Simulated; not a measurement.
# BH₂+ (singlet): inputs that go wrong at distance B1–H2 = 1.850 Å

3 inputs are run for BH₂+ (singlet) as typed; the log has to tell whether the result can be used and what must change.

Computed with an electronic-structure code, Gaussian basis. Level: the settings change from run to run.

18 further runs of the same task are left out: 11 that didn't finish, 7 set aside as unsound or not needed.

**1. What is computed**

The geometry derives from a PBE0/def2-TZVP stationary point (not a proven minimum). One bond is set to the value named and the two fragments are kept rigid.

3 atoms, charge 1, spin multiplicity 1.

Atoms are counted from 1 here; the program's logs count them from 0.

Bond lengths: B1–H3 1.179 Å.

**2. Try 1**

in.yaml

```yaml
crystal:
  periodic: [false, false, false]
  atoms:
    - {symbol: B, position_ang: [0.000000, 0.000000, 0.223606]}
    - {symbol: H, position_ang: [0.000000, 0.000000, -1.626394]}
    - {symbol: H, position_ang: [0.000000, 0.000000, 1.402787]}
basis:
  gaussian: {orbitals: def2-SVP}
total_charge: 1
correlation: {method: fic_mrcisd_q, electrons: outside_noble_gas, active_space: {window: {electrons: 2, orbitals: 2}, states: [{multiplicity: 1, irrep: 12, weights: [1]}]}}
```

Launch:

```bash
$ dft run in.yaml --threads 1 --pin off --events-out ev --progress --plain --max-ram 2393MiB
```

The log of the run:

```text
Functional definition: HF
  name "HF"
  cite "Fock, Z. Phys. 61, 126 (1930) doi:10.1007/BF01340294"
  parent pbe
  exchange = exact_x
  correlation = 0
397 factors; integrals over basis functions are off by at most 2.4e-7 eV
mean field evaluation 1: about -689.4168 eV, gradient 7.4e0 eV
mean field evaluation 2: about -689.4154 eV, gradient 7.4e0 eV
mean field evaluation 4: about -689.7869 eV, gradient 2.5e-1 eV
mean field evaluation 8: about -689.7872 eV, gradient 3.0e-5 eV
mean field -689.78719191 eV, -25.3492117483 hartree, gradient 6.9e-7 eV, S^2 0.000000; 0 other end points of the search recorded, 0 dependent functions left out; unrestricted orbitals would lower it
reference -689.78719191 eV, -25.3492117483 hartree; 3, 3 occupied and 21, 21 virtual orbitals, 397 factors
Error: the irrep 12 is not accepted for these orbitals, which take A1, B1, B2, A2, or 1 to 4
```

Wall time 0.09 s (1 thread of Arm Neoverse V2, shared host).

What is wrong: The run stopped with an error. The symmetry label isn't in the molecule's group. Cure: name an irrep that the log lists.

**3. Try 2**

in.yaml

```yaml
crystal:
  periodic: [false, false, false]
  atoms:
    - {symbol: B, position_ang: [0.000000, 0.000000, 0.223606]}
    - {symbol: H, position_ang: [0.000000, 0.000000, -1.626394]}
    - {symbol: H, position_ang: [0.000000, 0.000000, 1.402787]}
basis:
  gaussian: {orbitals: def2-SVP}
total_charge: 1
correlation: {method: fic_mrcisd_q, electrons: outside_noble_gas, active_space: {window: {electrons: 2, orbitals: 2}, states: [{multiplicity: 2, weights: [1, 1, 1, 1, 1, 1, 1, 1, 1, 1, 1, 1, 1, 1, 1, 1, 1, 1, 1, 1, 1, 1, 1, 1, 1, 1, 1, 1, 1, 1]}]}}
```

The command is unchanged.

The log of the run:

```text
Functional definition: HF
  name "HF"
  cite "Fock, Z. Phys. 61, 126 (1930) doi:10.1007/BF01340294"
  parent pbe
  exchange = exact_x
  correlation = 0
397 factors; integrals over basis functions are off by at most 2.4e-7 eV
mean field evaluation 1: about -689.4168 eV, gradient 7.4e0 eV
mean field evaluation 2: about -689.4154 eV, gradient 7.4e0 eV
mean field evaluation 4: about -689.7869 eV, gradient 2.5e-1 eV
mean field evaluation 8: about -689.7872 eV, gradient 3.0e-5 eV
mean field -689.78719191 eV, -25.3492117483 hartree, gradient 6.9e-7 eV, S^2 0.000000; 0 other end points of the search recorded, 0 dependent functions left out; unrestricted orbitals would lower it
reference -689.78719191 eV, -25.3492117483 hartree; 3, 3 occupied and 21, 21 virtual orbitals, 397 factors
Error: 2 electrons in 2 orbitals have no state of multiplicity 2
```

Run time: 0.09 s. Hardware: 1 thread of Arm Neoverse V2, shared host.

Diagnosis: The run stopped with an error. The list of states asked for (weights, spin or count) can't be met. Cure: mend what the message names.

**4. Try 3**

in.yaml

```yaml
crystal:
  periodic: [false, false, false]
  atoms:
    - {symbol: B, position_ang: [0.000000, 0.000000, 0.223606]}
    - {symbol: H, position_ang: [0.000000, 0.000000, -1.626394]}
    - {symbol: H, position_ang: [0.000000, 0.000000, 1.402787]}
basis:
  gaussian: {orbitals: def2-mTZVP}
total_charge: 1
magnetization: {spin_polarized: false}
correlation: {method: ccsdtqp, electrons: all}
```

The command is unchanged.

The log of the run:

```text
Error: YAML parse error: error: line 11 column 23: unknown variant `ccsdtqp`, expected one of mp2, rpa, ccsd, ccsd_t, bccd, bccd_t, ccsdt, ccsdt_q, ccsdt_q_b, ccsdtq, fci, sc_nevpt2, fic_nevpt4_sd, fic_mrcisd_q, fic_mrcisd_q_relaxed
  --> <input>:11:23
   |
 9 | total_charge: 1
10 | magnetization: {spin_polarized: false}
11 | correlation: {method: ccsdtqp, electrons: all}
   |                       ^ unknown variant `ccsdtqp`, expected one of mp2, rpa, ccsd, ccsd_t, bccd, bccd_t, ccsdt, ccsdt_q, ccsdt_q_b, ccsdtq, fci, sc_nevpt2, fic_nevpt4_sd, fic_mrcisd_q, fic_mrcisd_q_relaxed
```

Run time: 0.03 s. Hardware: 1 thread of Arm Neoverse V2, shared host.

**Diagnosis.** The run was refused. The method's name isn't one that the program knows. Fix: name one from the list in the message.

**5. How the runs ended**

```csv
try,level,ended,cause,time
1,"MRCISD+Q(2,2)/def2-SVP",stopped by an error,the symmetry label isn't in the molecule's group,0.09 s
2,"MRCISD+Q(2,2)/def2-SVP",stopped by an error,"the list of states asked for (weights, spin or count) can't be met",0.09 s
3,'ccsdtqp'/def2-mTZVP,refused,the method's name isn't one that the program knows,0.03 s
```

2 stopped by an error, 1 refused.
